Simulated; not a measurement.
# Al2H2 (triplet): PBE, r2SCAN, B97M-V over a scan of the scale of all distances, 6-31G, part 2 of 3

Gaussian basis; 6-31G, all electrons in the functionals.

## (12) r2SCAN, 1.138

Input file in.yaml:

```yaml
crystal:
  periodic: [false, false, false]
  atoms:
    - {symbol: Al, position_ang: [0.000000, 0.000000, 1.308707]}
    - {symbol: Al, position_ang: [0.000000, 0.000000, -1.308707]}
    - {symbol: H, position_ang: [0.000000, 0.000000, 3.100537]}
    - {symbol: H, position_ang: [0.000000, 0.000000, -3.100537]}
basis:
  gaussian: {orbitals: 6-31G}
magnetization: {spin_polarized: true, initial_magnetization: 2}
hamiltonian: {xc: {name: r2SCAN}}
output: {forces: true}
```

Command:

```console
dft run in.yaml --threads 1 --pin off --events-out ev --progress --plain --max-ram 2393MiB
```

What it wrote:

```text
Functional definition: r2SCAN
  name "r2SCAN"
  cite "Furness, Kaplan, Ning, Perdew & Sun, J. Phys. Chem. Lett. 11, 8208 (2020) doi:10.1021/acs.jpclett.0c02405"
  cite "Furness, Kaplan, Ning, Perdew & Sun, J. Phys. Chem. Lett. 11, 9248 (2020) doi:10.1021/acs.jpclett.0c03077"
  parent r2scan
  parameter k0 = 0.174
  parameter k1 = 0.065
  parameter a1 = 4.9479
  exchange = r2scan_x(k0 = k0, k1 = k1, a1 = a1)
  correlation = r2scan_c
340 factors; integrals over basis functions are off by at most 1.4e-4 eV
mean field evaluation 1: about -13218.9461 eV, gradient 7.2e0 eV
mean field evaluation 2: about -13218.7691 eV, gradient 1.0e1 eV
mean field evaluation 4: about -13220.1577 eV, gradient 9.3e-1 eV
mean field evaluation 8: about -13220.1754 eV, gradient 4.5e-2 eV
mean field evaluation 16: about -13220.1755 eV, gradient 4.2e-5 eV
mean field evaluation 32: about -13219.5838 eV, gradient 5.5e-1 eV
mean field -13220.17551648 eV, -485.8324892738 hartree, gradient 1.1e-5 eV, S^2 2.033073; 4 other end points of the search recorded, 0 dependent functions left out
the calculation of the forces begins
reference -13220.17553481 eV, -485.8324899473 hartree; 15, 13 occupied and 15, 17 virtual orbitals, 340 factors
Total energy: -13220.17553481 eV, -485.8324899473 hartree
Atom 0 at     0.000000     0.000000     1.308707 Å, force     0.000000    -0.000000    -0.357545 eV/Å
Atom 1 at     0.000000     0.000000    -1.308707 Å, force     0.000000    -0.000000     0.357545 eV/Å
Atom 2 at     0.000000     0.000000     3.100537 Å, force    -0.000000     0.000000    -1.748153 eV/Å
Atom 3 at     0.000000     0.000000    -3.100537 Å, force     0.000000     0.000000     1.748153 eV/Å
Dipole moment:    -0.000000    -0.000000     0.000000 e Å
```

Run time: 6 s. Hardware: 1 thread of Arm Neoverse V1, shared host.

From the report: ⟨S²⟩ of the determinant 2.033 (pure triplet: 2.00).

From 1.000: +70.3 kJ/mol.

## (13) r2SCAN, 1.305

Input file in.yaml:

```yaml
crystal:
  periodic: [false, false, false]
  atoms:
    - {symbol: Al, position_ang: [0.000000, 0.000000, 1.500758]}
    - {symbol: Al, position_ang: [0.000000, 0.000000, -1.500758]}
    - {symbol: H, position_ang: [0.000000, 0.000000, 3.555536]}
    - {symbol: H, position_ang: [0.000000, 0.000000, -3.555536]}
basis:
  gaussian: {orbitals: 6-31G}
magnetization: {spin_polarized: true, initial_magnetization: 2}
hamiltonian: {xc: {name: r2SCAN}}
```

Launched as before.

What it wrote (excerpt; [...] marks lines left out):

```text
Functional definition: r2SCAN
  name "r2SCAN"
  cite "Furness, Kaplan, Ning, Perdew & Sun, J. Phys. Chem. Lett. 11, 8208 (2020) doi:10.1021/acs.jpclett.0c02405"
  cite "Furness, Kaplan, Ning, Perdew & Sun, J. Phys. Chem. Lett. 11, 9248 (2020) doi:10.1021/acs.jpclett.0c03077"
  parent r2scan
[...]
340 factors; integrals over basis functions are off by at most 1.2e-4 eV
[...]
mean field -13218.87007384 eV, -485.7845151418 hartree, gradient 2.4e-6 eV, S^2 2.025917; 7 other end points of the search recorded, 0 dependent functions left out
reference -13218.87009257 eV, -485.7845158298 hartree; 15, 13 occupied and 15, 17 virtual orbitals, 340 factors
Total energy: -13218.87009257 eV, -485.7845158298 hartree
```

It took 8 s on 1 thread of Arm Neoverse V1, shared host.

From the report: ⟨S²⟩ of the determinant 2.026 (pure triplet: 2.00).

From 1.000: +196.2 kJ/mol.

## (14) r2SCAN, 1.517

Input file in.yaml:

```yaml
crystal:
  periodic: [false, false, false]
  atoms:
    - {symbol: Al, position_ang: [0.000000, 0.000000, 1.744559]}
    - {symbol: Al, position_ang: [0.000000, 0.000000, -1.744559]}
    - {symbol: H, position_ang: [0.000000, 0.000000, 4.133141]}
    - {symbol: H, position_ang: [0.000000, 0.000000, -4.133141]}
basis:
  gaussian: {orbitals: 6-31G}
magnetization: {spin_polarized: true, initial_magnetization: 2}
hamiltonian: {xc: {name: r2SCAN}}
```

Same command.

What it wrote (excerpt; [...] marks lines left out):

```text
Functional definition: r2SCAN
  name "r2SCAN"
  cite "Furness, Kaplan, Ning, Perdew & Sun, J. Phys. Chem. Lett. 11, 8208 (2020) doi:10.1021/acs.jpclett.0c02405"
  cite "Furness, Kaplan, Ning, Perdew & Sun, J. Phys. Chem. Lett. 11, 9248 (2020) doi:10.1021/acs.jpclett.0c03077"
  parent r2scan
[...]
340 factors; integrals over basis functions are off by at most 1.3e-4 eV
[...]
mean field -13217.45902931 eV, -485.7326602117 hartree, gradient 9.8e-6 eV, S^2 2.105494; 8 other end points of the search recorded, 0 dependent functions left out
reference -13217.45904772 eV, -485.7326608881 hartree; 15, 13 occupied and 15, 17 virtual orbitals, 340 factors
Total energy: -13217.45904772 eV, -485.7326608881 hartree
```

Run time: 7.5 s. Hardware: 1 thread of Arm Neoverse V1, shared host.

From the report: ⟨S²⟩ of the determinant 2.105 (pure triplet: 2.00).

From 1.000: +332.4 kJ/mol.

## (15) r2SCAN, 1.775

Input file in.yaml:

```yaml
crystal:
  periodic: [false, false, false]
  atoms:
    - {symbol: Al, position_ang: [0.000000, 0.000000, 2.041261]}
    - {symbol: Al, position_ang: [0.000000, 0.000000, -2.041261]}
    - {symbol: H, position_ang: [0.000000, 0.000000, 4.836074]}
    - {symbol: H, position_ang: [0.000000, 0.000000, -4.836074]}
basis:
  gaussian: {orbitals: 6-31G}
magnetization: {spin_polarized: true, initial_magnetization: 2}
hamiltonian: {xc: {name: r2SCAN}}
output: {forces: true}
```

Launched as before.

What it wrote:

```text
Functional definition: r2SCAN
  name "r2SCAN"
  cite "Furness, Kaplan, Ning, Perdew & Sun, J. Phys. Chem. Lett. 11, 8208 (2020) doi:10.1021/acs.jpclett.0c02405"
  cite "Furness, Kaplan, Ning, Perdew & Sun, J. Phys. Chem. Lett. 11, 9248 (2020) doi:10.1021/acs.jpclett.0c03077"
  parent r2scan
  parameter k0 = 0.174
  parameter k1 = 0.065
  parameter a1 = 4.9479
  exchange = r2scan_x(k0 = k0, k1 = k1, a1 = a1)
  correlation = r2scan_c
340 factors; integrals over basis functions are off by at most 2.2e-4 eV
mean field evaluation 1: about -13214.5601 eV, gradient 8.4e0 eV
mean field evaluation 2: about -13209.9337 eV, gradient 1.7e1 eV
mean field evaluation 4: about -13216.0621 eV, gradient 9.4e-1 eV
mean field evaluation 8: about -13216.0884 eV, gradient 7.0e-1 eV
mean field evaluation 16: about -13216.1006 eV, gradient 7.0e-5 eV
mean field evaluation 32: about -13216.1066 eV, gradient 3.0e-1 eV
mean field evaluation 64: about -13215.6534 eV, gradient 1.9e-1 eV
mean field evaluation 96: about -13214.7459 eV, gradient 2.5e0 eV
mean field evaluation 128: about -13215.3721 eV, gradient 2.4e-1 eV
mean field evaluation 160: about -13216.0515 eV, gradient 1.0e0 eV
mean field -13216.10060937 eV, -485.6827391997 hartree, gradient 3.9e-6 eV, S^2 2.308213; 12 other end points of the search recorded, 0 dependent functions left out
the calculation of the forces begins
reference -13216.10062790 eV, -485.6827398807 hartree; 15, 13 occupied and 15, 17 virtual orbitals, 340 factors
Total energy: -13216.10062790 eV, -485.6827398807 hartree
Atom 0 at     0.000000     0.000000     2.041261 Å, force    -0.000000    -0.000000     0.271694 eV/Å
Atom 1 at     0.000000     0.000000    -2.041261 Å, force     0.000000     0.000000    -0.271694 eV/Å
Atom 2 at     0.000000     0.000000     4.836074 Å, force     0.000000     0.000000    -0.882758 eV/Å
Atom 3 at     0.000000     0.000000    -4.836074 Å, force    -0.000000    -0.000000     0.882758 eV/Å
Dipole moment:    -0.000000    -0.000000     0.000000 e Å
```

Run time: 17 s. Hardware: 1 thread of Arm Neoverse V1, shared host.

From the report: ⟨S²⟩ of the determinant 2.308 (pure triplet: 2.00).

From 1.000: +463.5 kJ/mol.

## (16) r2SCAN, 1.987

Input file in.yaml:

```yaml
crystal:
  periodic: [false, false, false]
  atoms:
    - {symbol: Al, position_ang: [0.000000, 0.000000, 2.285062]}
    - {symbol: Al, position_ang: [0.000000, 0.000000, -2.285062]}
    - {symbol: H, position_ang: [0.000000, 0.000000, 5.413679]}
    - {symbol: H, position_ang: [0.000000, 0.000000, -5.413679]}
basis:
  gaussian: {orbitals: 6-31G}
magnetization: {spin_polarized: true, initial_magnetization: 2}
hamiltonian: {xc: {name: r2SCAN}}
```

Launched as before.

What it wrote (excerpt; [...] marks lines left out):

```text
Functional definition: r2SCAN
  name "r2SCAN"
  cite "Furness, Kaplan, Ning, Perdew & Sun, J. Phys. Chem. Lett. 11, 8208 (2020) doi:10.1021/acs.jpclett.0c02405"
  cite "Furness, Kaplan, Ning, Perdew & Sun, J. Phys. Chem. Lett. 11, 9248 (2020) doi:10.1021/acs.jpclett.0c03077"
  parent r2scan
[...]
340 factors; integrals over basis functions are off by at most 3.0e-4 eV
[...]
mean field -13215.36671225 eV, -485.6557689777 hartree, gradient 3.3e-7 eV, S^2 2.476992; 12 other end points of the search recorded, 0 dependent functions left out
reference -13215.36673173 eV, -485.6557696936 hartree; 15, 13 occupied and 15, 17 virtual orbitals, 340 factors
Total energy: -13215.36673173 eV, -485.6557696936 hartree
```

Run time: 21 s. Hardware: 1 thread of Arm Neoverse V1, shared host.

From the report: ⟨S²⟩ of the determinant 2.477 (pure triplet: 2.00).

From 1.000: +534.3 kJ/mol.

## (17) r2SCAN, 2.437

Input file in.yaml:

```yaml
crystal:
  periodic: [false, false, false]
  atoms:
    - {symbol: Al, position_ang: [0.000000, 0.000000, 2.802565]}
    - {symbol: Al, position_ang: [0.000000, 0.000000, -2.802565]}
    - {symbol: H, position_ang: [0.000000, 0.000000, 6.639726]}
    - {symbol: H, position_ang: [0.000000, 0.000000, -6.639726]}
basis:
  gaussian: {orbitals: 6-31G}
magnetization: {spin_polarized: true, initial_magnetization: 2}
hamiltonian: {xc: {name: r2SCAN}}
output: {forces: true}
```

Launched as before.

What it wrote (excerpt; [...] marks lines left out):

```text
Functional definition: r2SCAN
  name "r2SCAN"
  cite "Furness, Kaplan, Ning, Perdew & Sun, J. Phys. Chem. Lett. 11, 8208 (2020) doi:10.1021/acs.jpclett.0c02405"
  cite "Furness, Kaplan, Ning, Perdew & Sun, J. Phys. Chem. Lett. 11, 9248 (2020) doi:10.1021/acs.jpclett.0c03077"
  parent r2scan
[...]
342 factors; integrals over basis functions are off by at most 1.9e-4 eV
[...]
WARN: the results are in doubt because the forces break the atoms' symmetry
[...]
Total energy: -13214.62810040 eV, -485.6286254932 hartree
Atom 0 at     0.000000     0.000000     2.802565 Å, force    -0.000000     0.000000     0.270193 eV/Å
Atom 1 at     0.000000     0.000000    -2.802565 Å, force    -0.000000    -0.000000     0.047421 eV/Å
Atom 2 at     0.000000     0.000000     6.639726 Å, force     0.000000    -0.000000    -0.357681 eV/Å
Atom 3 at     0.000000     0.000000    -6.639726 Å, force     0.000000    -0.000000     0.040068 eV/Å
Dipole moment:    -0.000000    -0.000000    -0.439450 e Å
In doubt: the forces break the atoms' symmetry
```

Run time: 50 s. Hardware: 1 thread of Arm Neoverse V1, shared host.

From the report: ⟨S²⟩ of the determinant 2.803 (pure triplet: 2.00). The determinant is far from a pure spin state, so its energy mixes those of several spin states (harmless only where they are near-degenerate, as at dissociation). Mind the lines of doubt at the end of the log.

From 1.000: +605.5 kJ/mol.

## (18) B97M-V, 0.882

Input file in.yaml:

```yaml
crystal:
  periodic: [false, false, false]
  atoms:
    - {symbol: Al, position_ang: [0.000000, 0.000000, 1.014305]}
    - {symbol: Al, position_ang: [0.000000, 0.000000, -1.014305]}
    - {symbol: H, position_ang: [0.000000, 0.000000, 2.403052]}
    - {symbol: H, position_ang: [0.000000, 0.000000, -2.403052]}
basis:
  gaussian: {orbitals: 6-31G}
magnetization: {spin_polarized: true, initial_magnetization: 2}
hamiltonian: {xc: {name: B97M-V}}
```

Launched as before.

What it wrote (excerpt; [...] marks lines left out):

```text
Functional definition: B97M-V
  name "B97M-V"
  cite "Mardirossian & Head-Gordon, J. Chem. Phys. 142, 074111 (2015) doi:10.1063/1.4907719"
  cite "Becke, J. Chem. Phys. 107, 8554 (1997) doi:10.1063/1.475007"
  cite "Vydrov & Van Voorhis, J. Chem. Phys. 133, 244103 (2010) doi:10.1063/1.3521275"
  # Of w^i u^j: cxij and so on, Table III.
[...]
  gx(w, u) = cx00 + cx01*u + cx02*u^2 + (cx10 + cx11*u)*w
[...]
      + integral(e_c_pw_mod_opposite_spin*gos(b97_w_opposite, b97_u_opposite)) + vv10(b, c)
340 factors; integrals over basis functions are off by at most 1.1e-4 eV
[...]
mean field -13218.01244082 eV, -485.7529977097 hartree, gradient 3.9e-6 eV, S^2 2.006051; 0 other end points of the search recorded, 0 dependent functions left out
reference -13218.01250383 eV, -485.7530000250 hartree; 15, 13 occupied and 15, 17 virtual orbitals, 340 factors
Total energy: -13218.01250383 eV, -485.7530000250 hartree
```

It took 4.3 s on 1 thread of Arm Neoverse V1, shared host.

From the report: ⟨S²⟩ of the determinant 2.006 (pure triplet: 2.00).

## (19) B97M-V, 1.000

Input file in.yaml:

```yaml
crystal:
  periodic: [false, false, false]
  atoms:
    - {symbol: Al, position_ang: [0.000000, 0.000000, 1.150006]}
    - {symbol: Al, position_ang: [0.000000, 0.000000, -1.150006]}
    - {symbol: H, position_ang: [0.000000, 0.000000, 2.724549]}
    - {symbol: H, position_ang: [0.000000, 0.000000, -2.724549]}
basis:
  gaussian: {orbitals: 6-31G}
magnetization: {spin_polarized: true, initial_magnetization: 2}
hamiltonian: {xc: {name: B97M-V}}
```

Same command.

What it wrote (excerpt; [...] marks lines left out):

```text
Functional definition: B97M-V
  name "B97M-V"
  cite "Mardirossian & Head-Gordon, J. Chem. Phys. 142, 074111 (2015) doi:10.1063/1.4907719"
  cite "Becke, J. Chem. Phys. 107, 8554 (1997) doi:10.1063/1.475007"
  cite "Vydrov & Van Voorhis, J. Chem. Phys. 133, 244103 (2010) doi:10.1063/1.3521275"
  # Of w^i u^j: cxij and so on, Table III.
[...]
  gx(w, u) = cx00 + cx01*u + cx02*u^2 + (cx10 + cx11*u)*w
[...]
      + integral(e_c_pw_mod_opposite_spin*gos(b97_w_opposite, b97_u_opposite)) + vv10(b, c)
340 factors; integrals over basis functions are off by at most 1.3e-4 eV
[...]
mean field -13219.47015527 eV, -485.8065677275 hartree, gradient 7.6e-6 eV, S^2 2.009980; 0 other end points of the search recorded, 0 dependent functions left out
reference -13219.47021848 eV, -485.8065700503 hartree; 15, 13 occupied and 15, 17 virtual orbitals, 340 factors
Total energy: -13219.47021848 eV, -485.8065700503 hartree
```

It took 3.8 s on 1 thread of Arm Neoverse V1, shared host.

From the report: ⟨S²⟩ of the determinant 2.010 (pure triplet: 2.00).

## (20) B97M-V, 1.138

Input file in.yaml:

```yaml
crystal:
  periodic: [false, false, false]
  atoms:
    - {symbol: Al, position_ang: [0.000000, 0.000000, 1.308707]}
    - {symbol: Al, position_ang: [0.000000, 0.000000, -1.308707]}
    - {symbol: H, position_ang: [0.000000, 0.000000, 3.100537]}
    - {symbol: H, position_ang: [0.000000, 0.000000, -3.100537]}
basis:
  gaussian: {orbitals: 6-31G}
magnetization: {spin_polarized: true, initial_magnetization: 2}
hamiltonian: {xc: {name: B97M-V}}
```

Launched as before.

What it wrote:

```text
Functional definition: B97M-V
  name "B97M-V"
  cite "Mardirossian & Head-Gordon, J. Chem. Phys. 142, 074111 (2015) doi:10.1063/1.4907719"
  cite "Becke, J. Chem. Phys. 107, 8554 (1997) doi:10.1063/1.475007"
  cite "Vydrov & Van Voorhis, J. Chem. Phys. 133, 244103 (2010) doi:10.1063/1.3521275"
  # Of w^i u^j: cxij and so on, Table III.
  parameter cx00 = 1.000
  parameter cx01 = 1.308
  parameter cx02 = 1.901
  parameter cx10 = 0.416
  parameter cx11 = 3.070
  parameter css00 = 1.000
  parameter css02 = -1.855
  parameter css10 = -5.668
  parameter css32 = -20.497
  parameter css42 = -20.364
  parameter cos00 = 1.000
  parameter cos01 = 1.573
  parameter cos03 = -6.298
  parameter cos10 = 2.535
  parameter cos32 = -6.427
  parameter b = 6.0
  parameter c = 0.01
  gx(w, u) = cx00 + cx01*u + cx02*u^2 + (cx10 + cx11*u)*w
  gss(w, u) = css00 + css02*u^2 + css10*w + (css32*w^3 + css42*w^4)*u^2
  gos(w, u) = cos00 + cos01*u + cos03*u^3 + cos10*w + cos32*w^3*u^2
  exchange = spin_sum(e_x_unif_s*gx(b97_w, b97_u_x))
  correlation = spin_sum(e_c_pw_mod_same_spin*gss(b97_w, b97_u_same))
      + integral(e_c_pw_mod_opposite_spin*gos(b97_w_opposite, b97_u_opposite)) + vv10(b, c)
340 factors; integrals over basis functions are off by at most 1.4e-4 eV
mean field evaluation 1: about -13217.6423 eV, gradient 6.9e0 eV
mean field evaluation 2: about -13217.2438 eV, gradient 1.0e1 eV
mean field evaluation 4: about -13218.6789 eV, gradient 8.9e-1 eV
mean field evaluation 8: about -13218.6885 eV, gradient 9.1e-3 eV
mean field evaluation 16: about -13217.6423 eV, gradient 6.9e0 eV
mean field evaluation 32: about -13218.2195 eV, gradient 3.4e-6 eV
mean field -13218.68845405 eV, -485.7778407375 hartree, gradient 1.7e-6 eV, S^2 2.020299; 4 other end points of the search recorded, 0 dependent functions left out
reference -13218.68851655 eV, -485.7778430344 hartree; 15, 13 occupied and 15, 17 virtual orbitals, 340 factors
Total energy: -13218.68851655 eV, -485.7778430344 hartree
```

Run time: 11 s. Hardware: 1 thread of Arm Neoverse V1, shared host.

From the report: ⟨S²⟩ of the determinant 2.020 (pure triplet: 2.00).

From 1.000: +75.4 kJ/mol.

[end of part 2 of 3]
